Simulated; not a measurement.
# N₂H (doublet): one geometry, many settings at angle N2–N1–H3 = 88.5°

What do other methods and options give for N₂H (doublet) at this geometry, and how long do they take?

Method: the settings change from run to run; program: unnamed code, Gaussian basis.

15 further runs of the same task are left out: 1 for a known fault of the program, 12 that didn't finish, 2 set aside as unsound or not needed.

## (1) What is computed

The geometry derives from a PBE0/def2-TZVP stationary point (not a proven minimum). One angle is set to the value named; bond lengths are kept.

3 atoms, charge 0, spin multiplicity 2.

Atoms are counted from 1 here; the program's logs count them from 0.

Bond lengths: N1–N2 1.165 Å, N1–H3 1.057 Å. Angles: N2–N1–H3 88.5°.

## (2) HF/6-31G

in.yaml

```yaml
crystal:
  periodic: [false, false, false]
  atoms:
    - {symbol: N, position_ang: [0.000000, -0.269199, 0.495912]}
    - {symbol: N, position_ang: [0.000000, 0.218726, -0.561631]}
    - {symbol: H, position_ang: [0.000000, 0.701397, 0.913263]}
basis:
  gaussian: {orbitals: 6-31G}
magnetization: {spin_polarized: true, initial_magnetization: 1}
hamiltonian: {xc: hf}
output: {forces: true, orbitals: {seedname: orbitals}}
```

Run with:

```bash
> dft run in.yaml --threads 1 --pin off --events-out ev --progress --plain --max-ram 2393MiB
```

Standard output:

```text
Functional definition: HF
  name "HF"
  cite "Fock, Z. Phys. 61, 126 (1930) doi:10.1007/BF01340294"
  parent pbe
  exchange = exact_x
  correlation = 0
301 factors; integrals over basis functions are off by at most 2.4e-4 eV
mean field evaluation 1: about -2973.9954 eV, gradient 9.8e0 eV
mean field evaluation 2: about -2974.0070 eV, gradient 9.8e0 eV
mean field evaluation 4: about -2974.7738 eV, gradient 2.4e0 eV
mean field evaluation 8: about -2974.8756 eV, gradient 5.0e-1 eV
mean field evaluation 16: about -2974.9210 eV, gradient 2.3e-5 eV
mean field -2974.92100957 eV, -109.3263306278 hartree, gradient 2.3e-5 eV, S^2 0.887097; 0 other end points of the search recorded, 0 dependent functions left out
the calculation of the forces begins
reference -2974.92100957 eV, -109.3263306278 hartree; 8, 7 occupied and 12, 13 virtual orbitals, 301 factors
Total energy: -2974.92100957 eV, -109.3263306278 hartree
Atom 0 at     0.000000    -0.269199     0.495912 Å, force    -0.000000     1.765501     3.547251 eV/Å
Atom 1 at     0.000000     0.218726    -0.561631 Å, force     0.000000    -0.434192    -6.933296 eV/Å
Atom 2 at     0.000000     0.701397     0.913263 Å, force    -0.000000    -1.331308     3.386046 eV/Å
Dipole moment:    -0.000000     0.301785     0.226514 e Å
```

Wall time 0.15 s (1 thread of Arm Neoverse V1, shared host).

From the report: ⟨S²⟩ of the determinant 0.887 (pure doublet: 0.75).

## (3) NEVPT4(SD)(3,2)/cc-pVDZ

in.yaml

```yaml
crystal:
  periodic: [false, false, false]
  atoms:
    - {symbol: N, position_ang: [0.000000, -0.269199, 0.495912]}
    - {symbol: N, position_ang: [0.000000, 0.218726, -0.561631]}
    - {symbol: H, position_ang: [0.000000, 0.701397, 0.913263]}
basis:
  gaussian: {orbitals: cc-pVDZ}
magnetization: {spin_polarized: false, initial_magnetization: 1}
correlation: {method: fic_nevpt4_sd, electrons: outside_noble_gas, active_space: {window: {electrons: 3, orbitals: 2}}}
accuracy: high
```

The command is unchanged.

Standard output:

```text
Functional definition: HF
  name "HF"
  cite "Fock, Z. Phys. 61, 126 (1930) doi:10.1007/BF01340294"
  parent pbe
  exchange = exact_x
  correlation = 0
690 factors; integrals over basis functions are off by at most 2.8e-9 eV
mean field evaluation 1: about -2976.4635 eV, gradient 1.3e1 eV
mean field evaluation 2: about -2976.4680 eV, gradient 1.3e1 eV
mean field evaluation 4: about -2977.1470 eV, gradient 2.6e0 eV
mean field evaluation 8: about -2977.1885 eV, gradient 1.1e-1 eV
mean field -2977.18864778 eV, -109.4096647950 hartree, gradient 2.9e-8 eV, S^2 0.750000; 0 other end points of the search recorded, 0 dependent functions left out
reference -2977.18864778 eV, -109.4096647950 hartree; 8, 7 occupied and 25, 26 virtual orbitals, 690 factors
state -2977.18864778 eV, -109.4096647950 hartree
state -2977.18864778 eV, -109.4096647950 hartree; corrected -2985.96554322 eV, -109.7322097533 hartree
WARN: 1 active orbitals are nearly empty or full. The corrections depend on them more than the energy does, and are more stable in an active space without them
Total energy: -2985.96554322 eV, -109.7322097533 hartree
```

Run time: 0.6 s. Hardware: 1 thread of Arm Neoverse V1, shared host.

From the report: 1 determinant; active occupations 2.00, 1.00. The report marks this result as in doubt.

## (4) CCSD/def2-SVP

in.yaml

```yaml
crystal:
  periodic: [false, false, false]
  atoms:
    - {symbol: N, position_ang: [0.000000, -0.269199, 0.495912]}
    - {symbol: N, position_ang: [0.000000, 0.218726, -0.561631]}
    - {symbol: H, position_ang: [0.000000, 0.701397, 0.913263]}
basis:
  gaussian: {orbitals: def2-SVP}
magnetization: {spin_polarized: false, initial_magnetization: 1}
hamiltonian: {xc: {name: PBE0}}
correlation: {method: ccsd, electrons: all}
```

Same command.

Standard output:

```text
Functional definition: PBE0
  name "PBE0"
  cite "Adamo & Barone, J. Chem. Phys. 110, 6158 (1999) doi:10.1063/1.478522"
  cite "Perdew, Burke & Ernzerhof, Phys. Rev. Lett. 77, 3865 (1996) doi:10.1103/PhysRevLett.77.3865"
  parent pbe
  parameter a = 0.25
  parameter kappa = 0.804
  parameter beta = 0.06672455060314922
  exchange = (1 - a)*pbe_x(kappa = kappa, mu = beta*pi^2/3) + a*exact_x
  correlation = pbe_c(beta = beta)
335 factors; integrals over basis functions are off by at most 1.6e-3 eV
mean field evaluation 1: about -2986.6080 eV, gradient 2.0e1 eV
mean field evaluation 2: about -2986.6048 eV, gradient 2.0e1 eV
mean field evaluation 4: about -2987.6746 eV, gradient 1.1e0 eV
mean field evaluation 8: about -2987.6778 eV, gradient 3.7e-2 eV
mean field evaluation 16: about -2987.6778 eV, gradient 7.8e-7 eV
mean field -2987.67781461 eV, -109.7951345660 hartree, gradient 7.8e-7 eV, S^2 0.750000; 0 other end points of the search recorded, 0 dependent functions left out
reference -2974.21108028 eV, -109.3002412077 hartree; 8, 7 occupied and 25, 26 virtual orbitals, 335 factors
second order -8.68920008 eV of doubles, -0.27149981 eV of singles
cycle   1  -8.64219218 eV  change    3.2e-1 eV  update   7.7e-2
cycle   2  -8.92198126 eV  change   -2.8e-1 eV  update   2.4e-2
cycle   3  -8.98808292 eV  change   -6.6e-2 eV  update   1.1e-2
cycle   4  -8.99064049 eV  change   -2.6e-3 eV  update   3.9e-3
cycle   5  -8.99141496 eV  change   -7.7e-4 eV  update   2.0e-3
cycle   6  -8.99148704 eV  change   -7.2e-5 eV  update   7.5e-4
cycle   7  -8.99167580 eV  change   -1.9e-4 eV  update   2.4e-4
cycle   8  -8.99174243 eV  change   -6.7e-5 eV  update   1.0e-4
cycle   9  -8.99171624 eV  change    2.6e-5 eV  update   4.6e-5
cycle  10  -8.99173565 eV  change   -1.9e-5 eV  update   1.9e-5
cycle  11  -8.99174076 eV  change   -5.1e-6 eV  update   5.6e-6
Total energy: -2983.20282104 eV, -109.6306815857 hartree
```

Run time: 1 s. Hardware: 1 thread of Arm Neoverse V1, shared host.

From the report: correlation -8.9917 eV; T1 0.011; largest double amplitude 0.12. The orbitals are Kohn-Sham ones, so correlation energy and T1 don't compare with those on Hartree-Fock orbitals.

## (5) NEVPT2(7,7)/cc-pVDZ

Edit in.yaml of step 4 so:

```diff
@@ -7,5 +7,6 @@
 basis:
-  gaussian: {orbitals: def2-SVP}
+  gaussian: {orbitals: cc-pVDZ}
 magnetization: {spin_polarized: false, initial_magnetization: 1}
-hamiltonian: {xc: {name: PBE0}}
-correlation: {method: ccsd, electrons: all}
+correlation: {method: sc_nevpt2, electrons: outside_noble_gas, active_space: {window: {electrons: 7, orbitals: 7}}}
+scf: {lower_state_search: full}
+output: {forces: true}
```

Same command.

Standard output:

```text
Functional definition: HF
  name "HF"
  cite "Fock, Z. Phys. 61, 126 (1930) doi:10.1007/BF01340294"
  parent pbe
  exchange = exact_x
  correlation = 0
318 factors; integrals over basis functions are off by at most 1.6e-3 eV
mean field evaluation 1: about -2976.4635 eV, gradient 1.3e1 eV
mean field evaluation 2: about -2976.4680 eV, gradient 1.3e1 eV
mean field evaluation 4: about -2977.1470 eV, gradient 2.6e0 eV
mean field evaluation 8: about -2977.1885 eV, gradient 1.1e-1 eV
mean field evaluation 16: about -2913.2304 eV, gradient 8.5e1 eV
mean field evaluation 32: about -2977.1886 eV, gradient 2.4e-6 eV
mean field evaluation 64: about -2977.1543 eV, gradient 1.3e0 eV
mean field evaluation 96: about -2977.1886 eV, gradient 2.3e-6 eV
mean field -2977.18861570 eV, -109.4096636161 hartree, gradient 1.1e-6 eV, S^2 0.750000; 6 other end points of the search recorded, 0 dependent functions left out
reference -2977.18861570 eV, -109.4096636161 hartree; 8, 7 occupied and 25, 26 virtual orbitals, 318 factors
state -2980.13055199 eV, -109.5177777804 hartree
state -2980.13055199 eV, -109.5177777804 hartree; corrected -2985.13107355 eV, -109.7015435586 hartree
the calculation of the forces begins
Total energy: -2985.13107355 eV, -109.7015435586 hartree
Atom 0 at     0.000000    -0.269199     0.495912 Å, force    -0.000000    -0.268075     4.020965 eV/Å
Atom 1 at     0.000000     0.218726    -0.561631 Å, force     0.000000     0.518869    -6.731993 eV/Å
Atom 2 at     0.000000     0.701397     0.913263 Å, force     0.000000    -0.250794     2.711028 eV/Å
Dipole moment:    -0.000000     0.207320     0.233221 e Å
```

Run time: 4 s. Hardware: 1 thread of Arm Neoverse V1, shared host.

From the report: 625 determinants; active occupations 1.98, 1.97, 1.93, 1.00, 0.07, 0.03, 0.02.

## (6) CASSCF(9,5)/cc-pVDZ

in.yaml

```yaml
crystal:
  periodic: [false, false, false]
  atoms:
    - {symbol: N, position_ang: [0.000000, -0.269199, 0.495912]}
    - {symbol: N, position_ang: [0.000000, 0.218726, -0.561631]}
    - {symbol: H, position_ang: [0.000000, 0.701397, 0.913263]}
basis:
  gaussian: {orbitals: cc-pVDZ}
magnetization: {spin_polarized: false, initial_magnetization: 1}
correlation: {active_space: {window: {electrons: 9, orbitals: 5}, states: [{multiplicity: 2, weights: [0.5, 0.5]}], root: 1}}
```

The command is unchanged.

Standard output:

```text
Functional definition: HF
  name "HF"
  cite "Fock, Z. Phys. 61, 126 (1930) doi:10.1007/BF01340294"
  parent pbe
  exchange = exact_x
  correlation = 0
613 factors; integrals over basis functions are off by at most 1.6e-7 eV
mean field evaluation 1: about -2976.4635 eV, gradient 1.3e1 eV
mean field evaluation 2: about -2976.4680 eV, gradient 1.3e1 eV
mean field evaluation 4: about -2977.1470 eV, gradient 2.6e0 eV
mean field evaluation 8: about -2977.1885 eV, gradient 1.1e-1 eV
mean field -2977.18864773 eV, -109.4096647930 hartree, gradient 1.1e-6 eV, S^2 0.750000; 0 other end points of the search recorded, 0 dependent functions left out
reference -2977.18864773 eV, -109.4096647930 hartree; 8, 7 occupied and 25, 26 virtual orbitals, 613 factors
state -2977.14020701 eV, -109.4078846294 hartree
state -2969.99401260 eV, -109.1452668289 hartree
Total energy: -2969.99401260 eV, -109.1452668289 hartree
```

It took 0.97 s on 1 thread of Arm Neoverse V1, shared host.

From the report: 5 determinants; active occupations (of the averaged states) 2.00, 2.00, 2.00, 1.50, 1.50.

## (7) MP2 on ROHF/cc-pVDZ

in.yaml

```yaml
crystal:
  periodic: [false, false, false]
  atoms:
    - {symbol: N, position_ang: [0.000000, -0.269199, 0.495912]}
    - {symbol: N, position_ang: [0.000000, 0.218726, -0.561631]}
    - {symbol: H, position_ang: [0.000000, 0.701397, 0.913263]}
basis:
  gaussian: {orbitals: cc-pVDZ, point_charges: [{charge: -1.00, position_ang: [3.452, -0.041, 0.380]}]}
magnetization: {spin_polarized: false, initial_magnetization: 1}
correlation: {method: mp2, electrons: outside_noble_gas}
```

The command is unchanged.

Standard output:

```text
Functional definition: HF
  name "HF"
  cite "Fock, Z. Phys. 61, 126 (1930) doi:10.1007/BF01340294"
  parent pbe
  exchange = exact_x
  correlation = 0
318 factors; integrals over basis functions are off by at most 1.6e-3 eV
mean field evaluation 1: about -2976.5445 eV, gradient 1.3e1 eV
mean field evaluation 2: about -2976.5488 eV, gradient 1.3e1 eV
mean field evaluation 4: about -2977.2375 eV, gradient 2.8e0 eV
mean field evaluation 8: about -2977.2834 eV, gradient 1.1e-1 eV
mean field -2977.28359593 eV, -109.4131540750 hartree, gradient 2.7e-6 eV, S^2 0.750000; 0 other end points of the search recorded, 0 dependent functions left out
mean field evaluation 16: about -2977.3768 eV, gradient 2.3e0 eV
2 core orbitals not correlated: weight in the atoms' cores, before any rotation towards them, 1.000 or more for the frozen orbitals, at most 0.000 for the correlated occupied ones
reference -2977.28359593 eV, -109.4131540750 hartree; 6, 5 occupied and 25, 26 virtual orbitals, 318 factors
second order -8.12945343 eV of doubles, -0.09924239 eV of singles
Total energy: -2985.51229174 eV, -109.7155530685 hartree
```

It took 0.21 s on 1 thread of Arm Neoverse V1, shared host.

## (8) NEVPT2(9,6)/cc-pVDZ

in.yaml

```yaml
crystal:
  periodic: [false, false, false]
  atoms:
    - {symbol: N, position_ang: [0.000000, -0.269199, 0.495912]}
    - {symbol: N, position_ang: [0.000000, 0.218726, -0.561631]}
    - {symbol: H, position_ang: [0.000000, 0.701397, 0.913263]}
basis:
  gaussian: {orbitals: cc-pVDZ}
magnetization: {spin_polarized: false, initial_magnetization: 1}
correlation: {method: sc_nevpt2, electrons: outside_noble_gas, active_space: {window: {electrons: 9, orbitals: 6}}}
scf: {lower_state_search: off}
```

The command is unchanged.

Standard output:

```text
Functional definition: HF
  name "HF"
  cite "Fock, Z. Phys. 61, 126 (1930) doi:10.1007/BF01340294"
  parent pbe
  exchange = exact_x
  correlation = 0
these checks for a lower state are left out or cut short: stability, starts, cluster_reference, orbital_swaps, neighbouring_geometries, increment
318 factors; integrals over basis functions are off by at most 1.6e-3 eV
mean field evaluation 1: about -2976.4635 eV, gradient 1.3e1 eV
mean field evaluation 2: about -2976.4680 eV, gradient 1.3e1 eV
mean field evaluation 4: about -2977.1470 eV, gradient 2.6e0 eV
mean field evaluation 8: about -2977.1885 eV, gradient 1.1e-1 eV
mean field -2977.18861570 eV, -109.4096636161 hartree, gradient 1.1e-6 eV, S^2 0.750000; 0 other end points of the search recorded, 0 dependent functions left out
reference -2977.18861570 eV, -109.4096636161 hartree; 8, 7 occupied and 25, 26 virtual orbitals, 318 factors
state -2978.57093595 eV, -109.4604629484 hartree
state -2978.57093595 eV, -109.4604629484 hartree; corrected -2984.98281091 eV, -109.6960950070 hartree
Total energy: -2984.98281091 eV, -109.6960950070 hartree
Checks for a lower state left out: stability, starts, cluster_reference, orbital_swaps, neighbouring_geometries, increment
```

Run time: 0.21 s. Hardware: 1 thread of Arm Neoverse V1, shared host.

From the report: 44 determinants; active occupations 2.00, 2.00, 1.99, 1.92, 1.01, 0.08.

## (9) NEVPT2(1,6)/6-31G*

in.yaml

```yaml
crystal:
  periodic: [false, false, false]
  atoms:
    - {symbol: N, position_ang: [0.000000, -0.269199, 0.495912]}
    - {symbol: N, position_ang: [0.000000, 0.218726, -0.561631]}
    - {symbol: H, position_ang: [0.000000, 0.701397, 0.913263]}
basis:
  gaussian: {orbitals: "6-31G*"}
magnetization: {spin_polarized: false, initial_magnetization: 1}
correlation: {method: sc_nevpt2, electrons: valence, active_space: {window: {electrons: 1, orbitals: 6}}}
scf: {lower_state_search: off}
```

Launched as before.

Standard output:

```text
Functional definition: HF
  name "HF"
  cite "Fock, Z. Phys. 61, 126 (1930) doi:10.1007/BF01340294"
  parent pbe
  exchange = exact_x
  correlation = 0
these checks for a lower state are left out or cut short: stability, starts, cluster_reference, orbital_swaps, neighbouring_geometries, increment
308 factors; integrals over basis functions are off by at most 7.7e-4 eV
mean field evaluation 1: about -2976.0015 eV, gradient 1.4e1 eV
mean field evaluation 2: about -2976.0020 eV, gradient 1.4e1 eV
mean field evaluation 4: about -2976.7309 eV, gradient 2.8e0 eV
mean field evaluation 8: about -2976.7753 eV, gradient 1.1e-1 eV
mean field -2976.77542434 eV, -109.3944791135 hartree, gradient 1.5e-6 eV, S^2 0.750000; 0 other end points of the search recorded, 0 dependent functions left out
reference -2976.77542434 eV, -109.3944791135 hartree; 8, 7 occupied and 24, 25 virtual orbitals, 308 factors
state -2976.77542434 eV, -109.3944791135 hartree
state -2976.77542434 eV, -109.3944791135 hartree; corrected -2984.63977140 eV, -109.6834885373 hartree
WARN: 5 active orbitals are nearly empty or full. The corrections depend on them more than the energy does, and are more stable in an active space without them
Total energy: -2984.63977140 eV, -109.6834885373 hartree
Checks for a lower state left out: stability, starts, cluster_reference, orbital_swaps, neighbouring_geometries, increment
```

It took 0.24 s on 1 thread of Arm Neoverse V1, shared host.

From the report: 4 determinants; active occupations 1.00, 0.00, 0.00, 0.00, 0.00, 0.00. The report marks this result as in doubt.

## (10) HF/cc-pVDZ

in.yaml

```yaml
crystal:
  periodic: [false, false, false]
  atoms:
    - {symbol: N, position_ang: [0.000000, -0.269199, 0.495912]}
    - {symbol: N, position_ang: [0.000000, 0.218726, -0.561631]}
    - {symbol: H, position_ang: [0.000000, 0.701397, 0.913263]}
basis:
  gaussian: {orbitals: cc-pVDZ, fitting: {mean_field: def2-universal-jkfit}}
magnetization: {spin_polarized: false, initial_magnetization: 1}
hamiltonian: {xc: hf}
output: {forces: true, orbitals: {seedname: orbitals}}
```

The command is unchanged.

Standard output:

```text
Functional definition: HF
  name "HF"
  cite "Fock, Z. Phys. 61, 126 (1930) doi:10.1007/BF01340294"
  parent pbe
  exchange = exact_x
  correlation = 0
172 factors; integrals over basis functions are off by at most 2.2e-1 eV
mean field evaluation 1: about -2976.4669 eV, gradient 1.3e1 eV
mean field evaluation 2: about -2977.0581 eV, gradient 5.5e0 eV
mean field evaluation 4: about -2977.1782 eV, gradient 1.1e0 eV
mean field evaluation 8: about -2977.1865 eV, gradient 1.4e-5 eV
mean field -2977.18651188 eV, -109.4095863019 hartree, gradient 1.4e-5 eV, S^2 0.750000; 0 other end points of the search recorded, 0 dependent functions left out
the calculation of the forces begins
reference -2977.18651188 eV, -109.4095863019 hartree; 8, 7 occupied and 25, 26 virtual orbitals, 172 factors
Total energy: -2977.18651188 eV, -109.4095863019 hartree
Atom 0 at     0.000000    -0.269199     0.495912 Å, force    -0.000000     2.450616     0.995066 eV/Å
Atom 1 at     0.000000     0.218726    -0.561631 Å, force     0.000000    -1.126662    -3.324718 eV/Å
Atom 2 at     0.000000     0.701397     0.913263 Å, force     0.000000    -1.323954     2.329652 eV/Å
Dipole moment:    -0.000000     0.244796     0.209807 e Å
```

Run time: 0.12 s. Hardware: 1 thread of Arm Neoverse V1, shared host.

## (11) The runs in one table

Where basis and cores are those of an earlier UCCSDT(Q)/cc-pVDZ run (-2986.1744 eV), and the state is the same kind, the miss against it is given. † marks a result that the program doubts.

```tsv
level	correlated	functions	energy (eV)	from UCCSDT(Q) (meV)	time
HF/6-31G		20	-2974.9210		0.15 s
NEVPT4(SD)(3,2)/cc-pVDZ †	outside noble gas	33	-2985.9655	208.9	0.6 s
CCSD/def2-SVP (on PBE0 orbitals)	all	33	-2983.2028		1 s
NEVPT2(7,7)/cc-pVDZ	outside noble gas	33	-2985.1311	1043.3	4 s
CASSCF(9,5)/cc-pVDZ (excited root 1 of an average)		33	-2969.9940		0.97 s
MP2 on ROHF/cc-pVDZ (beside a point charge)	outside noble gas	33	-2985.5123		0.21 s
NEVPT2(9,6)/cc-pVDZ	outside noble gas	33	-2984.9828	1191.6	0.21 s
NEVPT2(1,6)/6-31G* †	valence	32	-2984.6398		0.24 s
HF/cc-pVDZ		33	-2977.1865	8987.9	0.12 s
```

## (12) Summary of results

```
quantity                     value
    runs                         9
quickest        HF/cc-pVDZ, 0.12 s
 slowest  NEVPT2(7,7)/cc-pVDZ, 4 s
```

Total energies in different bases, with other cores or another treatment of relativity can't be set against each other. NEVPT2(7,7)/cc-pVDZ took 33 times as long as HF/cc-pVDZ; the jobs differ in more than the method. Among the correlated runs with a miss given, it spans +209 to +1192 meV. Hartree-Fock, CASSCF and CASCI lack dynamic correlation by design.
